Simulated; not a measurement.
Ladder of methods for the band gap of cubic perovskite BaSnO3

Reference value: 2.95 eV (measured, temperature not stated, no zero-point or thermal correction, indirect, from the absorption edge of a single crystal; as tabulated in Kim et al. (2012), arXiv:1207.0764).

| level (code) | value (eV) |
|---|---|
| LDA+SOC | [?] |
| PBE+SOC | 1.01 (indirect) |
| PBEsol+SOC | 0.91 (indirect) |
| r²SCAN+SOC | 1.71 (indirect) |
| HSE06+SOC | [?] |
| PBE0+SOC | 3.38 (indirect) |

Task: Fill in the missing entries.

Result: 
- LDA+SOC, value (eV): 0.83 (indirect)
- HSE06+SOC, value (eV): 2.66 (indirect)

Differences against the reference: LDA+SOC -2.12 eV, PBE+SOC -1.94 eV, PBEsol+SOC -2.04 eV, r²SCAN+SOC -1.24 eV, HSE06+SOC -0.29 eV, PBE0+SOC +0.43 eV.

Once the reference is moved by up to 0.21 eV (a margin picked here for doubts on the reference and the settings, and for temperature and zero-point motion) and values within 0.03 eV count as equal, the nearest can be HSE06+SOC (-0.29 eV) or PBE0+SOC (+0.43 eV). Among them LDA+SOC (-2.12 eV) misses by most. Within 1 eV: HSE06+SOC, PBE0+SOC.

Density-functional gaps are differences of (generalised) Kohn–Sham levels of a static lattice; semilocal ones lie below quasiparticle gaps as a rule. Measured gaps hold zero-point and thermal shifts unless a correction is named.  Values are at the measured cell. Cutoffs and k meshes differ between the levels. The program's density-functional and Hartree–Fock values are scalar-relativistic unless marked +SOC, with PAW data made under PBE.

Differences are worked out from the printed values.
